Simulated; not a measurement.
We consider 2H WS₂, described by revPBE (plane waves, PAW).

Numerical settings: plane-wave cutoff 520 eV, 12×12×4 k mesh (along the axes of the cell as run), Fermi–Dirac smearing 0.01 eV, no spin polarisation, scalar-relativistic PAW data made under PBE.

Response to compression and expansion:

Shape and atoms are relaxed at each volume.

| V (Å³/atom) | direct gap at Γ (eV) | smallest gap on the k mesh (eV) | c (Å) |
|---|---|---|---|
| 25.211 | 2.757 | 1.688 | 17.014 |
| 25.736 | 2.768 | 1.699 | 17.368 |
| 26.262 | 2.776 | 1.706 | 17.718 |
| 26.787 | 2.786 | 1.718 | 18.078 |
| 27.312 | 2.790 | 1.720 | 18.426 |

The fundamental gap (1.71 eV in the freely relaxed cell of 26.262 Å³/atom, with added k points) lies elsewhere than Γ–Γ.

Measured, for comparison: band gap 1.35 eV (room temperature, not corrected to a static lattice, bulk 2H; as tabulated in Bastos et al. (2019), arXiv:1903.08112).

Note: revPBE without a dispersion term hardly binds the layers. The cell relaxed from 17.64 to 26.26 Å³/atom, and the energy is almost flat over the volumes shown. All rows therefore describe layers much further apart than in real bulk WS₂, and the measured bulk gap isn't a like-for-like comparison.

Spin–orbit coupling is not included.

The program is a first-principles code.
